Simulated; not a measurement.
ZnSnAs₂:
```xyz
8
Lattice="-2.8900 2.8900 5.8103 2.8900 -2.8900 5.8103 2.8900 2.8900 -5.8103" Properties=species:S:1:pos:R:3 pbc="T T T"
Sn     0.0000     0.0000     5.8103
Sn     2.8900     0.0000     2.9051
As     1.2881     1.4450     1.4526
As    -1.4450     1.6018     4.3577
As     1.6018     1.4450     7.2628
As     4.3349     1.2881    -1.4526
Zn     0.0000     0.0000     0.0000
Zn     0.0000     2.8900     2.9051
```

Relaxed with LDA. Special points in fractions of this cell's reciprocal vectors: Γ (0.000, 0.000, 0.000); X (0.000, 0.000, 0.500); P (0.250, 0.250, 0.250); N (0.000, 0.500, 0.000); M (0.500, 0.500, -0.500); S (0.312, 0.688, -0.312); S0 (-0.312, 0.312, 0.312); R (-0.124, 0.124, 0.500); G (0.500, 0.500, -0.124).

Problem. List the band energies nearest the Fermi level at these points for plane-wave PAW LDA.

Solution. In eV from the Fermi level; about four levels below and three above (degenerate sets whole), none deeper than 8.9 eV; points with the same levels are listed once.

```json
[
 {"k": "Γ", "below": "-0.12 -0.03 -0.02 -0.02", "above": "1.01 1.22 3.07 3.07"},
 {"k": "X", "below": "-1.19 -1.19 -0.92 -0.92", "above": "0.48 0.48 2.40 2.40"},
 {"k": "P", "below": "-1.20 -1.20 -1.18 -1.18", "above": "1.15 1.15 2.21 2.21"},
 {"k": "N", "below": "-2.37 -2.07 -1.57 -1.12", "above": "2.14 2.26 2.40"},
 {"k": "M", "below": "-1.85 -1.85 -1.50 -1.50", "above": "0.98 0.98 1.03 1.03"},
 {"k": "S", "below": "-2.30 -2.02 -1.26 -1.05", "above": "1.21 1.95 2.15"},
 {"k": "R", "below": "-1.35 -1.35 -1.19 -1.19", "above": "0.88 0.88 3.10 3.10"}
]
```

Space group I-42d (chalcopyrite). The workflow started from an entry of the Crystallography Open Database (COD). Its standing as an ambient phase is unchecked. The LDA relaxation kept the symmetry of its start; its stability against distortions is not shown here. The measured gap is 0.75 eV (direct or pseudo-direct at Γ; temperature not stated; as given in Arghya Ghosh, Subrata Jana, Dimple Rani et al., Physical review. B. (2024), arXiv:2401.16805), which this level misses. The Fermi level of a semimetal is unsure by some 0.05 eV on such meshes. Scalar-relativistic: spin–orbit coupling is off unless named, which matters more the heavier the elements.

Potentials: the later of the program's two PAW sets.
